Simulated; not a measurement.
# AlNH (quartet): correlated methods under varied settings at scale of all distances = 1.000

What do other methods and options give for AlNH (quartet) at this geometry, and how long do they take?

The runs use an electronic-structure code, Gaussian basis; the settings change from run to run.

19 further runs of the same task are left out: 3 for a known fault of the program, 11 that didn't finish, 5 set aside as unsound or not needed.

## 1. The system

The geometry derives from a PBE0/def2-TZVP stationary point (not a proven minimum). All distances are scaled together.

3 atoms, charge 0, spin multiplicity 4.

Atoms are counted from 1 here; the program's logs count them from 0.

Bond lengths: Al1–N2 1.909 Å, N2–H3 1.029 Å. Angles: Al1–N2–H3 108.4°.

Geometry (Å):

```
Al    0.00000   -0.03189    0.68995
N     0.00000    0.12087   -1.21290
H     0.00000   -0.82612   -1.61427
```

## 2. HF/6-31G

The input, in.yaml:

```yaml
crystal:
  periodic: [false, false, false]
  atoms:
    - {symbol: Al, position_ang: [0.000000, -0.031887, 0.689947]}
    - {symbol: N, position_ang: [0.000000, 0.120874, -1.212902]}
    - {symbol: H, position_ang: [0.000000, -0.826124, -1.614269]}
basis:
  gaussian: {orbitals: 6-31G}
magnetization: {spin_polarized: false, initial_magnetization: 3}
hamiltonian: {xc: hf}
output: {forces: true, orbitals: {seedname: orbitals}}
```

The run is started by

```sh
dft run in.yaml --threads 1 --pin off --events-out ev --progress --plain --max-ram 2393MiB
```

What it wrote:

```text
Functional definition: HF
  name "HF"
  cite "Fock, Z. Phys. 61, 126 (1930) doi:10.1007/BF01340294"
  parent pbe
  exchange = exact_x
  correlation = 0
302 factors; integrals over basis functions are off by at most 2.8e-4 eV
mean field evaluation 1: about -8074.8190 eV, gradient 1.2e1 eV
mean field evaluation 2: about -8074.8212 eV, gradient 1.2e1 eV
mean field evaluation 4: about -8075.5592 eV, gradient 3.6e0 eV
mean field evaluation 8: about -8075.6950 eV, gradient 3.7e-1 eV
mean field evaluation 16: about -8075.6997 eV, gradient 3.5e-6 eV
mean field evaluation 32: about -8075.6874 eV, gradient 7.3e-2 eV
mean field evaluation 64: about -8074.7438 eV, gradient 1.9e0 eV
mean field evaluation 96: about -8075.6770 eV, gradient 3.8e-1 eV
mean field evaluation 128: about -8075.6904 eV, gradient 3.4e-1 eV
mean field -8075.69972226 eV, -296.7764908871 hartree, gradient 1.8e-6 eV, S^2 3.750000; 6 other end points of the search recorded, 0 dependent functions left out
the calculation of the forces begins
reference -8075.69972226 eV, -296.7764908871 hartree; 12, 9 occupied and 12, 15 virtual orbitals, 302 factors
Total energy: -8075.69972226 eV, -296.7764908871 hartree
Atom 0 at     0.000000    -0.031887     0.689947 Å, force    -0.000000     0.196900     0.661561 eV/Å
Atom 1 at     0.000000     0.120874    -1.212902 Å, force    -0.000000    -0.811679    -0.419766 eV/Å
Atom 2 at     0.000000    -0.826124    -1.614269 Å, force     0.000000     0.614779    -0.241795 eV/Å
Dipole moment:    -0.000000    -0.333886     0.398965 e Å
```

Run time: 0.33 s. Hardware: 1 thread of Arm Neoverse V2, shared host.

## 3. CCSDT(Q) on ROHF/6-31G

in.yaml: that of step 2 with these lines changed.

```diff
@@ -9,3 +9,3 @@
 magnetization: {spin_polarized: false, initial_magnetization: 3}
-hamiltonian: {xc: hf}
-output: {forces: true, orbitals: {seedname: orbitals}}
+correlation: {method: ccsdt_q, electrons: outside_noble_gas}
+scf: {lower_state_search: off}
```

The command is unchanged.

What it wrote, cut to the lines that bear on the results:

```text
Functional definition: HF
  name "HF"
  cite "Fock, Z. Phys. 61, 126 (1930) doi:10.1007/BF01340294"
  parent pbe
[...]
514 factors; integrals over basis functions are off by at most 1.1e-7 eV
[...]
mean field -8075.69983235 eV, -296.7764949331 hartree, gradient 2.0e-6 eV, S^2 3.750000; 0 other end points of the search recorded, 0 dependent functions left out
6 core orbitals not correlated: weight in the atoms' cores, before any rotation towards them, 1.000 or more for the frozen orbitals, at most 0.000 for the correlated occupied ones
reference -8075.69983235 eV, -296.7764949331 hartree; 6, 3 occupied and 12, 15 virtual orbitals, 514 factors
second order -2.71744029 eV of doubles, -0.04820457 eV of singles
cycle   1  -2.98394101 eV  change   -2.2e-1 eV  update   7.7e-2
[...]
cycle  25  -3.34366571 eV  change    1.7e-7 eV  update   9.2e-7
perturbative correction -0.00900485 eV, -0.0003309221 hartree
Total energy: -8079.05250292 eV, -296.8997033038 hartree
Checks for a lower state left out: stability, starts, cluster_reference, orbital_swaps, neighbouring_geometries, increment
```

Wall time 2.2 s (1 thread of Arm Neoverse V2, shared host).

From the report: correlation -3.3527 eV; T1 0.047; largest double amplitude 0.06.

## 4. MRCISD+Q(3,5)/6-31G*

in.yaml: that of step 3 with these lines changed.

```diff
@@ -7,5 +7,4 @@
 basis:
-  gaussian: {orbitals: 6-31G}
+  gaussian: {orbitals: "6-31G*"}
 magnetization: {spin_polarized: false, initial_magnetization: 3}
-correlation: {method: ccsdt_q, electrons: outside_noble_gas}
-scf: {lower_state_search: off}
+correlation: {method: fic_mrcisd_q, electrons: valence, active_space: {window: {electrons: 3, orbitals: 5}}}
```

Same command.

What it wrote, cut to the lines that bear on the results:

```text
Functional definition: HF
  name "HF"
  cite "Fock, Z. Phys. 61, 126 (1930) doi:10.1007/BF01340294"
  parent pbe
[...]
333 factors; integrals over basis functions are off by at most 1.1e-3 eV
[...]
mean field -8076.55317807 eV, -296.8078548099 hartree, gradient 4.0e-6 eV, S^2 3.750000; 13 other end points of the search recorded, 0 dependent functions left out
reference -8076.55317807 eV, -296.8078548099 hartree; 12, 9 occupied and 24, 27 virtual orbitals, 333 factors
state -8076.60302737 eV, -296.8096867375 hartree
contracted CI cycle   1: correlation 0.00000000 eV, 0.0000000000 hartree, residual 1.99e1 eV
contracted CI cycle   2: correlation -4.49417747 eV, -0.1651579758 hartree, residual 2.86e0 eV
contracted CI cycle   3: correlation -4.64501125 eV, -0.1707010149 hartree, residual 9.57e-1 eV
[...]
contracted CI cycle   6: correlation -4.67939290 eV, -0.1719645174 hartree, residual 1.28e-1 eV
contracted CI cycle   7: correlation -4.67978301 eV, -0.1719788535 hartree, residual 5.37e-2 eV
contracted CI cycle   8: correlation -4.67984775 eV, -0.1719812326 hartree, residual 2.14e-2 eV
contracted CI cycle   9: correlation -4.67985886 eV, -0.1719816411 hartree, residual 9.64e-3 eV
contracted CI cycle  10: correlation -4.67986117 eV, -0.1719817258 hartree, residual 4.58e-3 eV
contracted CI cycle  11: correlation -4.67986179 eV, -0.1719817485 hartree, residual 2.69e-3 eV
contracted CI cycle  12: correlation -4.67986200 eV, -0.1719817563 hartree, residual 1.50e-3 eV
contracted CI cycle  13: correlation -4.67986206 eV, -0.1719817584 hartree, residual 6.79e-4 eV
state -8076.59649892 eV, -296.8094468215 hartree; corrected -8081.65470607 eV, -296.9953325056 hartree
state -8076.60302737 eV, -296.8096867375 hartree; corrected -8081.65597075 eV, -296.9953789819 hartree
Total energy: -8081.65597075 eV, -296.9953789819 hartree
```

Run time: 2.4 s. Hardware: 1 thread of Arm Neoverse V2, shared host.

From the report: 6 determinants; active occupations 1.00, 1.00, 1.00, 0.00, 0.00.

## 5. CCSD(T) on UHF/cc-pVDZ

The input, in.yaml:

```yaml
crystal:
  periodic: [false, false, false]
  atoms:
    - {symbol: Al, position_ang: [0.000000, -0.031887, 0.689947]}
    - {symbol: N, position_ang: [0.000000, 0.120874, -1.212902]}
    - {symbol: H, position_ang: [0.000000, -0.826124, -1.614269]}
basis:
  gaussian: {orbitals: cc-pVDZ, point_charges: [{charge: -1.00, position_ang: [4.412, -0.083, -0.456]}]}
magnetization: {spin_polarized: true, initial_magnetization: 3}
correlation: {method: ccsd_t, electrons: outside_noble_gas}
output: {forces: true}
```

The command is unchanged.

What it wrote, cut to the lines that bear on the results:

```text
Functional definition: HF
  name "HF"
  cite "Fock, Z. Phys. 61, 126 (1930) doi:10.1007/BF01340294"
  parent pbe
[...]
362 factors; integrals over basis functions are off by at most 1.3e-3 eV
[...]
mean field -8077.56248954 eV, -296.8449463220 hartree, gradient 1.9e-6 eV, S^2 3.776033; 14 other end points of the search recorded, 0 dependent functions left out
determinant -8077.56248954 eV, -296.8449463220 hartree, with singles and doubles -8082.54636551 eV, -297.0281003858 hartree
determinant -8077.24597394 eV, -296.8333145885 hartree, with singles and doubles -8082.20773990 eV, -297.0156561243 hartree
determinant -8076.37542751 eV, -296.8013225971 hartree, with singles and doubles -8081.31306763 eV, -296.9827775246 hartree
determinant -8075.66540303 eV, -296.7752296787 hartree, with singles and doubles -8080.49851845 eV, -296.9528433943 hartree
[...]
6 core orbitals not correlated: weight in the atoms' cores, before any rotation towards them, 1.000 or more for the frozen orbitals, at most 0.000 for the correlated occupied ones
reference -8077.56248954 eV, -296.8449463220 hartree; 6, 3 occupied and 25, 28 virtual orbitals, 362 factors
second order -4.35061298 eV of doubles, -0.00000000 eV of singles
cycle   1  -4.98710646 eV  change    3.5e-6 eV  update   4.3e-6
[...]
cycle   9  -4.98710285 eV  change    5.5e-8 eV  update   1.2e-7
perturbative correction -0.14872344 eV, -0.0054654855 hartree
[...]
Total energy: -8082.69831583 eV, -297.0336844570 hartree
Atom 0 at     0.000000    -0.031887     0.689947 Å, force     0.215045    -0.092971     0.720250 eV/Å
Atom 1 at     0.000000     0.120874    -1.212902 Å, force    -0.206241     0.678111    -0.623079 eV/Å
Atom 2 at     0.000000    -0.826124    -1.614269 Å, force     0.143219    -0.553979    -0.150808 eV/Å
Dipole moment:     0.208642    -0.208762    -0.024453 e Å
```

Run time: 4.2 s. Hardware: 1 thread of Arm Neoverse V2, shared host.

From the report: ⟨S²⟩ of the determinant 3.776 (pure quartet: 3.75); correlation -5.1358 eV; T1 0.031; largest double amplitude 0.05.

## 6. MRCISD+Q(relaxed)(3,4)/6-31G

The input, in.yaml:

```yaml
crystal:
  periodic: [false, false, false]
  atoms:
    - {symbol: Al, position_ang: [0.000000, -0.031887, 0.689947]}
    - {symbol: N, position_ang: [0.000000, 0.120874, -1.212902]}
    - {symbol: H, position_ang: [0.000000, -0.826124, -1.614269]}
basis:
  gaussian: {orbitals: 6-31G}
magnetization: {spin_polarized: false, initial_magnetization: 3}
hamiltonian: {pseudopotentials: {relativity: none}}
correlation: {method: fic_mrcisd_q_relaxed, electrons: outside_noble_gas, active_space: {window: {electrons: 3, orbitals: 4}}}
```

The command is unchanged.

What it wrote, cut to the lines that bear on the results:

```text
Functional definition: HF
  name "HF"
  cite "Fock, Z. Phys. 61, 126 (1930) doi:10.1007/BF01340294"
  parent pbe
[...]
302 factors; integrals over basis functions are off by at most 2.8e-4 eV
[...]
mean field -8075.69972226 eV, -296.7764908871 hartree, gradient 1.9e-6 eV, S^2 3.750000; 14 other end points of the search recorded, 0 dependent functions left out
reference -8075.69972226 eV, -296.7764908871 hartree; 12, 9 occupied and 12, 15 virtual orbitals, 302 factors
state -8075.69972226 eV, -296.7764908871 hartree
contracted CI cycle   1: correlation 0.00000000 eV, 0.0000000000 hartree, residual 1.42e1 eV
contracted CI cycle   2: correlation -2.88246744 eV, -0.1059287246 hartree, residual 2.47e0 eV
contracted CI cycle   3: correlation -3.03346933 eV, -0.1114779416 hartree, residual 1.07e0 eV
contracted CI cycle   4: correlation -3.06346410 eV, -0.1125802292 hartree, residual 4.18e-1 eV
contracted CI cycle   5: correlation -3.07040017 eV, -0.1128351250 hartree, residual 2.19e-1 eV
contracted CI cycle   6: correlation -3.07228077 eV, -0.1129042358 hartree, residual 1.11e-1 eV
contracted CI cycle   7: correlation -3.07264590 eV, -0.1129176541 hartree, residual 4.03e-2 eV
contracted CI cycle   8: correlation -3.07269507 eV, -0.1129194610 hartree, residual 1.42e-2 eV
contracted CI cycle   9: correlation -3.07270085 eV, -0.1129196733 hartree, residual 4.98e-3 eV
contracted CI cycle  10: correlation -3.07270160 eV, -0.1129197011 hartree, residual 1.95e-3 eV
contracted CI cycle  11: correlation -3.07270171 eV, -0.1129197050 hartree, residual 7.29e-4 eV
state -8075.69972226 eV, -296.7764908871 hartree; corrected -8079.00254297 eV, -296.8978673097 hartree
WARN: 1 active orbitals are nearly empty or full. The corrections depend on them more than the energy does, and are more stable in an active space without them
Total energy: -8079.00254297 eV, -296.8978673097 hartree
```

Run time: 1.3 s. Hardware: 1 thread of Arm Neoverse V2, shared host.

From the report: 2 determinants; active occupations 1.00, 1.00, 1.00, 0.00. The report marks this result as in doubt.

## 7. CCSDT on ROHF/6-31G

The input, in.yaml:

```yaml
crystal:
  periodic: [false, false, false]
  atoms:
    - {symbol: Al, position_ang: [0.000000, -0.031887, 0.689947]}
    - {symbol: N, position_ang: [0.000000, 0.120874, -1.212902]}
    - {symbol: H, position_ang: [0.000000, -0.826124, -1.614269]}
basis:
  gaussian: {orbitals: 6-31G}
magnetization: {spin_polarized: false, initial_magnetization: 3}
correlation: {method: ccsdt, electrons: outside_noble_gas}
scf: {lower_state_search: light}
```

Launched as before.

What it wrote, cut to the lines that bear on the results:

```text
Functional definition: HF
  name "HF"
  cite "Fock, Z. Phys. 61, 126 (1930) doi:10.1007/BF01340294"
  parent pbe
[...]
514 factors; integrals over basis functions are off by at most 1.1e-7 eV
[...]
mean field -8075.69983235 eV, -296.7764949331 hartree, gradient 2.0e-6 eV, S^2 3.750000; 18 other end points of the search recorded, 0 dependent functions left out
[...]
determinant -8075.69983235 eV, -296.7764949331 hartree, with singles and doubles -8078.94339586 eV, -296.8956936935 hartree
determinant -8075.62521769 eV, -296.7737528946 hartree, with singles and doubles -8078.85901563 eV, -296.8925927772 hartree
determinant -8074.84300033 eV, -296.7450069370 hartree, with singles and doubles -8078.02308172 eV, -296.8618727724 hartree
determinant -8074.31349397 eV, -296.7255479370 hartree, with singles and doubles -8077.34794892 eV, -296.8370620998 hartree
[...]
determinant -8072.86263527 eV, -296.6722298635 hartree, with singles and doubles -8076.47593916 eV, -296.8050163321 hartree
determinant -8072.65417858 eV, -296.6645692213 hartree, with singles and doubles -8076.32518002 eV, -296.7994760360 hartree
determinant -8075.69983235 eV, -296.7764949331 hartree, with singles and doubles -8078.94823285 eV, -296.8958714496 hartree
determinant -8075.62521769 eV, -296.7737528946 hartree, with singles and doubles -8078.86661356 eV, -296.8928719957 hartree
6 core orbitals not correlated: weight in the atoms' cores, before any rotation towards them, 1.000 or more for the frozen orbitals, at most 0.000 for the correlated occupied ones
reference -8075.69983235 eV, -296.7764949331 hartree; 6, 3 occupied and 12, 15 virtual orbitals, 514 factors
second order -2.71744029 eV of doubles, -0.04820457 eV of singles
cycle   1  -2.98394101 eV  change   -2.2e-1 eV  update   7.7e-2
[...]
cycle  25  -3.34366571 eV  change    1.7e-7 eV  update   9.2e-7
Total energy: -8079.04349807 eV, -296.8993723817 hartree
```

It took 2.8 s on 1 thread of Arm Neoverse V2, shared host.

From the report: correlation -3.3437 eV; T1 0.047; largest double amplitude 0.06.

## 8. All runs side by side


```
                                         level         correlated  functions  energy (eV)  from FCI (meV)    time
                                      HF/6-31G                            24   -8075.6997          3353.1  0.33 s
                        CCSDT(Q) on ROHF/6-31G  outside noble gas         24   -8079.0525             0.3   2.2 s
                          MRCISD+Q(3,5)/6-31G*            valence         36   -8081.6560                   2.4 s
CCSD(T) on UHF/cc-pVDZ (beside a point charge)  outside noble gas         37   -8082.6983                   4.2 s
                MRCISD+Q(relaxed)(3,4)/6-31G †  outside noble gas         24   -8079.0025                   1.3 s
                           CCSDT on ROHF/6-31G  outside noble gas         24   -8079.0435             9.3   2.8 s
```

## 9. Outcome

| quantity | value |
| --- | --- |
| runs | 6 |
| quickest | HF/6-31G, 0.33 s |
| slowest | CCSD(T) on UHF/cc-pVDZ (beside a point charge), 4.2 s |

Total energies in different bases, with other cores or another treatment of relativity can't be set against each other. CCSD(T) on UHF/cc-pVDZ (beside a point charge) took 13 times as long as HF/6-31G; the jobs differ in more than the method. Among the correlated runs with a miss given, it spans +0 to +9 meV. Hartree-Fock, CASSCF and CASCI lack dynamic correlation by design.
